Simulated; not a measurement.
**Cohesive energy of some main-group oxides**

Method: LDA (plane waves, PAW). References are measured values corrected to a static lattice.

Values in eV/atom.

| solid | reference | LDA | error (eV/atom) |
|---|---|---|---|
| antifluorite Li2O | 4.06 | 4.57 | +0.51 |
| rock-salt CaO | 5.53 | 6.35 | +0.82 |
| corundum (α-Al2O3) | 6.43 | 7.31 | +0.88 |
| rock-salt SrO | 5.23 | 5.93 | +0.70 |
| rock-salt BaO | 5.08 | 5.86 | +0.78 |
| rock-salt MgO | 5.2 | 5.84 | +0.64 |
| wurtzite ZnO | 3.8 | 4.53 | +0.73 |
| α-quartz (SiO2) | 6.45 | 7.43 | +0.98 |
| rock-salt CdO | 3.23 | 3.92 | +0.69 |

Over these 9 solids the mean error is +0.75 eV/atom, the mean absolute error 0.75 eV/atom (median 0.73 eV/atom), and the worst case α-quartz (SiO2) at +0.98 eV/atom; the value is above the reference in 9 of 9 cases.

All these references are brought to a static lattice.

Spin–orbit coupling is left out, also for the solids with elements from indium on (rock-salt BaO); its size isn't shown.

Differences are worked out from the printed values.

Free atoms are spin-polarised, in the lowest state found; at levels without +SOC their spin–orbit coupling is left out. Each level is taken at its own relaxed cell. The program's density-functional and Hartree–Fock values are scalar-relativistic unless marked +SOC, with PAW data made under PBE.

The program's runs of these crystals have no spin polarisation.

Not in this set, of the main-group oxides with a reference value in our tables and a result at some level: 2 for the spin–orbit terms of free Br, In, Sn, Te, I and atoms past barium, a cut that leaves lighter open-shell atoms' terms in the errors. These can be a level's best or worst cases. At least 3 more with a reference value are held back for tests. Solids without a released value at any level aren't counted. Layered and molecular crystals are counted apart.

References as tabulated in Mejia-Rodriguez and Trickey (2018), arXiv:1807.09216. Worked out here from the CRC Handbook's enthalpies at 298 K, with a Debye model for the thermal and zero-point parts: Li2O, CaO, Al2O3, SrO, BaO, ZnO, SiO2, CdO.

The program is a quantum-chemistry and plane-wave code.
